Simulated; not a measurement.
With PBE in a plane-wave PAW code, Ta in the bcc (W type) structure (Im-3m) relaxes to a = 3.319 Å.

Electronic character: metallic (no gap).

Measured, for comparison: a (Å) 3.299 [static lattice; 0 K; as given in Daniel Mejia-Rodriguez, S. B. Trickey, Physical review. B. (2018), arXiv:1807.09216] against 3.319. The calculation is for a static lattice.

The cell was relaxed with PBE under the symmetry of its start. The run is not spin-polarised. Scalar-relativistic: spin–orbit coupling is off unless named, which matters more the heavier the elements.

Potentials: the earlier of the program's two PAW sets.
